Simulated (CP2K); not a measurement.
# SO (sulfur oxide): UBLYP-D3(BJ)/DZVP-MOLOPT-SR-GTH (core potential)

What is the energy change on altering one bond length of SO (sulfur oxide) at UBLYP-D3(BJ)/DZVP-MOLOPT-SR-GTH (core potential)? 

The results are computed with CP2K 2026.2.

6 further runs of the same task are left out: 3 that didn't finish, 3 set aside as unsound or not needed.

**What is known from experiment.**

Sulphur monoxide is a diatomic radical with a X ³Σ⁻ ground state. The ground-state values below come from millimetre-wave to terahertz rotational spectroscopy of the gas at room temperature, the radical being made in a DC discharge [1]. Their uncertainties are one standard deviation.

The rotational constant B of the ground vibrational level is 21523.55568 ± 0.00026 MHz for ³²S¹⁶O, 21102.73094 ± 0.00043 MHz for ³⁴S¹⁶O, 20677.80826 ± 0.00076 MHz for ³²S¹⁷O and 19929.27860 ± 0.00042 MHz for ³²S¹⁸O [1]. Zero-point vibration places B for the main species roughly 0.4% below the equilibrium constant, a difference far larger than the experimental error.

The electron spin-spin constant λ, equal to half the zero-field splitting parameter D, is 158254.386 ± 0.008 MHz (about 5.3 cm⁻¹) in ³²S¹⁶O and 158236.11 ± 0.04 MHz in ³²S¹⁸O [1]. For ¹⁷O in ³²S¹⁷O, the hyperfine structure gives a Fermi contact constant b_F of −39.784 ± 0.017 MHz, a dipolar constant c of 95.359 ± 0.030 MHz and a quadrupole coupling eQq of −3.737 ± 0.078 MHz [1].

Excited states of ³²S¹⁶O were measured by Fourier-transform ultraviolet absorption in a microwave discharge seeded with SO₂ [2]. The term energies of single vibrational levels, counted from the minimum of the ground-state potential, are 39491.262 ± 0.027 cm⁻¹ for A ³Π (v=2), 44954.26 ± 0.16 cm⁻¹ for B ³Σ⁻ (v=5) and 45420.583 ± 0.079 cm⁻¹ for C ³Π (v=1) [2]. They are therefore neither equilibrium term energies nor transition energies from the lowest level. The rotational constants of the same levels are 0.56824 ± 0.00010, 0.4738 ± 0.0005 and 0.56302 ± 0.00024 cm⁻¹ respectively [2].

The spin-orbit constant is 155.416 ± 0.016 cm⁻¹ in A (v=2) and −181.858 ± 0.092 cm⁻¹ in C (v=1), while λ is 3.051 ± 0.012 cm⁻¹ in B (v=8) [2]. The constants given for the B and C levels are deperturbed: the effect of interactions between levels has been removed through a model [2].

Morse potentials give equilibrium bond lengths of 1.77526 ± 0.00005 Å for the B state, valid up to v=14, and 1.65708 ± 0.00006 Å for the C state, valid up to v=4 [2]. Both lengths depend on the assumed form of the curve.

A further absorption band has been tentatively assigned to a ¹Π upper state. Under that assumption the state has an equilibrium term energy of 55397 ± 5 cm⁻¹, a harmonic wavenumber of 1321 ± 5 cm⁻¹ and an equilibrium rotational constant of 0.766 ± 0.010 cm⁻¹ [2]. These three constants stand or fall with the assignment.

Sources

[1] "Rare isotopic species of sulphur monoxide: the rotational spectrum in the THz region" (2015, arXiv:1509.06566)
[2] "Ultraviolet photoabsorption in the $B\,{}^3{\Sigma}^- - X\,{}^3{\Sigma}^-$ and $C\,{}^3{\Pi} - X\,{}^3{\Sigma}^-$ band systems of SO sulphur isotopologues" (2023, arXiv:2301.05230)

This is context; the session makes no direct comparison.

### Step 1. The molecule

The species is SO (2 atoms), meant as a triplet with charge 0. SMILES: `O=S`. The bond length is the measured one.

Bond lengths: O1–S2 1.481 Å.

### Step 2. The energy at UBLYP-D3(BJ)/DZVP-MOLOPT-SR-GTH (core potential)

qs.inp

```
&GLOBAL
 PROJECT qs
 RUN_TYPE ENERGY
 PRINT_LEVEL MEDIUM
&END GLOBAL

&FORCE_EVAL
 METHOD QUICKSTEP
 &DFT
  BASIS_SET_FILE_NAME BASIS_MOLOPT
  POTENTIAL_FILE_NAME GTH_POTENTIALS
  MULTIPLICITY 3
  UNRESTRICTED_KOHN_SHAM T
  # Quickstep
  &QS
   METHOD GPW
   EPS_DEFAULT 1.0E-10
  &END QS
  &MGRID
   CUTOFF 400
   REL_CUTOFF 50
   NGRIDS 4
  &END MGRID
  &POISSON
   PERIODIC NONE
   POISSON_SOLVER MULTIPOLE
  &END POISSON
  # SCF settings
  &SCF
   SCF_GUESS ATOMIC
   EPS_SCF 1.0E-06
   MAX_SCF 150
   ADDED_MOS 3
   &DIAGONALIZATION
    ALGORITHM STANDARD
   &END DIAGONALIZATION
   &MIXING
    METHOD DIRECT_P_MIXING
    ALPHA 0.4
   &END MIXING
  &END SCF
  &XC
   &XC_FUNCTIONAL BLYP
   &END XC_FUNCTIONAL
   &VDW_POTENTIAL
    POTENTIAL_TYPE PAIR_POTENTIAL
    &PAIR_POTENTIAL
     TYPE DFTD3(BJ)
     PARAMETER_FILE_NAME dftd3.dat
     REFERENCE_FUNCTIONAL BLYP
     R_CUTOFF 15
    &END PAIR_POTENTIAL
   &END VDW_POTENTIAL
  &END XC
  &PRINT
   &MOMENTS
    PERIODIC F
    REFERENCE COM
    MAX_MOMENT 1
   &END MOMENTS
   &MO ON
    ENERGIES T
    OCCUPATION_NUMBERS T
    NDIGITS 6
    &EACH
     QS_SCF 0
    &END EACH
    ADD_LAST NUMERIC
   &END MO
   &HIRSHFELD OFF
   &END HIRSHFELD
  &END PRINT
 &END DFT
 # atoms, cell and kinds
 &SUBSYS
  # vacuum box
  &CELL
   ABC 7 7 8.5
   PERIODIC NONE
  &END CELL
  &COORD
   O      0.000000     0.000000     0.000000
   S      0.000000     0.000000     1.481087
  &END COORD
  &TOPOLOGY
   &CENTER_COORDINATES
   &END CENTER_COORDINATES
  &END TOPOLOGY
  &KIND O
   BASIS_SET DZVP-MOLOPT-SR-GTH-q6
   POTENTIAL GTH-BLYP-q6
  &END KIND
  &KIND S
   BASIS_SET DZVP-MOLOPT-SR-GTH-q6
   POTENTIAL GTH-BLYP-q6
  &END KIND
 &END SUBSYS
&END FORCE_EVAL
```

The run is started by

```bash
$ OMP_NUM_THREADS=1 cp2k.psmp qs.inp > qs.out
```

The log of the run:

```text
CP2K| version string:                                       CP2K version 2026.2
[...]
 GLOBAL| Method name                                                        CP2K
[...]
 GLOBAL| Run type                                                         ENERGY
[...]
 DFT| Spin unrestricted (spin-polarized) Kohn-Sham calculation               UKS
 DFT| Multiplicity                                                             3
[...]
 DFT| Charge                                                                   0
[...]
 FUNCTIONAL| BECKE88:
 FUNCTIONAL| LYP:
[...]
 QS| Method:                                                                 GPW
[...]
 QS| Density cutoff [a.u.]:                                                200.0
[...]
 QS| Relative density cutoff [a.u.]:                                        25.0
[...]
                             - Atoms:                                          2
[...]
                             - Spherical basis functions:                     26
[...]
 Number of electrons:                                                          7
[...]
     1 P_Mix/Diag. 0.40E+00    0.7     0.35586856       -26.1492447253 -2.61E+01
[...]
    15 DIIS/Diag.  0.39E-06    0.9     0.00000038       -26.1231026255 -2.85E-11
  *** SCF run converged in    15 steps ***
[...]
  Overlap energy of the core charge distribution:               0.00000010467486
  Self energy of the core charge distribution:                -65.89922187716671
  Core Hamiltonian energy:                                     17.29805989723606
  Hartree energy:                                              28.14032468274891
  Exchange-correlation energy:                                 -5.66093784317824
  Dispersion energy:                                           -0.00132758984118
  Total energy:                                               -26.12310262552630
[...]
  Ideal and single determinant S**2 :                    2.000000       2.005337
[...]
                     Mulliken Population Analysis
 #  Atom  Element  Kind  Atomic population (alpha,beta) Net charge  Spin moment
       1     O        1         3.486365     2.781419    -0.267783     0.704946
       2     S        2         3.513635     2.218581     0.267783     1.295054
 # Total charge and spin        7.000000     5.000000    -0.000000     2.000000
[...]
  Dipole moment [Debye]
    X=  0.3882293E-11 Y=  0.3886481E-11 Z=  0.1647087E+01  Total=      1.6470868
 ENERGY| Total FORCE_EVAL ( QS ) energy [hartree]            -26.123102625526297
[...]
```

Run time: 13 s. Hardware: 1 thread of Arm Neoverse V1, shared host; peak memory 0.56 GiB.

### Step 3. The distorted shape, same level

calc.inp

```
&GLOBAL
    PROJECT calc
    RUN_TYPE ENERGY
    PRINT_LEVEL MEDIUM
&END
&FORCE_EVAL
    METHOD QUICKSTEP
    &DFT
        BASIS_SET_FILE_NAME BASIS_MOLOPT
        POTENTIAL_FILE_NAME GTH_POTENTIALS
        MULTIPLICITY 3
        UKS T
        &QS
            METHOD GPW
            EPS_DEFAULT 1.0E-10
        &END
        &MGRID
            CUTOFF 400
            REL_CUTOFF 50
            NGRIDS 4
        &END
        &POISSON
            PERIODIC NONE
            POISSON_SOLVER MULTIPOLE
        &END
        &SCF
            SCF_GUESS ATOMIC
            EPS_SCF 1.0E-06
            MAX_SCF 40
            &OT
                MINIMIZER CG
                PRECONDITIONER FULL_SINGLE_INVERSE
                LINESEARCH 3PNT
            &END
            &OUTER_SCF
                EPS_SCF 1.0E-06
                MAX_SCF 10
            &END
        &END
        &XC
            &XC_FUNCTIONAL BLYP
            &END
            &VDW_POTENTIAL
                POTENTIAL_TYPE PAIR_POTENTIAL
                &PAIR_POTENTIAL
                    TYPE DFTD3(BJ)
                    PARAMETER_FILE_NAME dftd3.dat
                    REFERENCE_FUNCTIONAL BLYP
                    R_CUTOFF 15
                &END
            &END
        &END
        &PRINT
            &MOMENTS
                PERIODIC F
                REFERENCE COM
                MAX_MOMENT 1
            &END
            &MO_CUBES
                NLUMO 5
                NHOMO -1
                WRITE_CUBE F
            &END
            &HIRSHFELD OFF
            &END
        &END
    &END
    &SUBSYS
        &CELL
            ABC 7 7 9.7
            PERIODIC NONE
        &END
        &COORD
            O      0.000000     0.000000    -1.184913
            S      0.000000     0.000000     1.481087
        &END
        &TOPOLOGY
            &CENTER_COORDINATES
            &END
        &END
        &KIND O
            BASIS_SET DZVP-MOLOPT-SR-GTH-q6
            POTENTIAL GTH-BLYP-q6
        &END
        &KIND S
            BASIS_SET DZVP-MOLOPT-SR-GTH-q6
            POTENTIAL GTH-BLYP-q6
        &END
    &END
&END
```

The run is started by

```bash
$ OMP_NUM_THREADS=1 cp2k.psmp -i calc.inp > calc.out 2>&1
```

The log of the run:

```text
CP2K| version string:                                       CP2K version 2026.2
[...]
 GLOBAL| Method name                                                        CP2K
[...]
 GLOBAL| Run type                                                         ENERGY
[...]
 DFT| Spin unrestricted (spin-polarized) Kohn-Sham calculation               UKS
 DFT| Multiplicity                                                             3
[...]
 DFT| Charge                                                                   0
[...]
 FUNCTIONAL| BECKE88:
 FUNCTIONAL| LYP:
[...]
 QS| Method:                                                                 GPW
[...]
 QS| Density cutoff [a.u.]:                                                200.0
[...]
 QS| Relative density cutoff [a.u.]:                                        25.0
[...]
                             - Atoms:                                          2
[...]
                             - Spherical basis functions:                     26
[...]
 Number of electrons:                                                          7
[...]
     1 OT CG       0.64E-01    0.8     0.14551611       -25.4418053242 -2.54E+01
[...]
    27 OT CG       0.20E+00    0.9     0.00000093       -25.9395723067 -6.53E-11
  *** SCF run converged in    27 steps ***
[...]
  Overlap energy of the core charge distribution:               0.00000000000000
  Self energy of the core charge distribution:                -65.89922187716671
  Core Hamiltonian energy:                                     16.74739612060799
  Hartree energy:                                              28.67038703091650
  Exchange-correlation energy:                                 -5.45681954390702
  Dispersion energy:                                           -0.00131403711495
  Total energy:                                               -25.93957230666420
[...]
                     Mulliken Population Analysis
 #  Atom  Element  Kind  Atomic population (alpha,beta) Net charge  Spin moment
       1     O        1         3.917811     2.213728    -0.131539     1.704083
       2     S        2         3.082189     2.786272     0.131539     0.295917
 # Total charge and spin        7.000000     5.000000    -0.000000     2.000000
[...]
  Dipole moment [Debye]
    X=  0.3887914E-02 Y= -0.1630535E-01 Z=  0.1560775E+01  Total=      1.5608649
[...]
 HOMO - LUMO gap [eV] :    0.667678
 ENERGY| Total FORCE_EVAL ( QS ) energy [hartree]            -25.939572306664200
[...]
```

It took 4.4 min on 1 thread of Arm Neoverse V1, shared host; peak memory 0.61 GiB.

### Step 4. Summary of results

At UBLYP-D3(BJ)/DZVP-MOLOPT-SR-GTH (core potential):

```
                                                         quantity         value
                                        first shape: total energy  -26.12310 Eh
                                       first shape: dipole moment        1.65 D
                  first shape: HOMO energy (highest over α and β)      -5.61 eV
                   first shape: LUMO energy (lowest over α and β)      -3.85 eV
                                   first shape: dispersion energy  -3.49 kJ/mol
                                                first shape: ⟨S²⟩         2.005
                                    distorted shape: total energy  -25.93957 Eh
                                   distorted shape: dipole moment        1.56 D
              distorted shape: HOMO energy (highest over α and β)      -6.69 eV
               distorted shape: LUMO energy (lowest over α and β)      -6.02 eV
                               distorted shape: dispersion energy  -3.45 kJ/mol
                                            distorted shape: ⟨S²⟩         2.678
energy change with the O1–S2 bond stretched from 1.481 to 2.666 Å      4.994 eV
```

In words: With the O1–S2 bond stretched from 1.481 to 2.666 Å the energy rises by 4.99 eV (482 kJ/mol). The first shape isn't relaxed at this level, so the change isn't measured from a minimum. ⟨S²⟩ (distorted shape) is 2.68 where a pure triplet has 2.00: the reference is spin-contaminated.
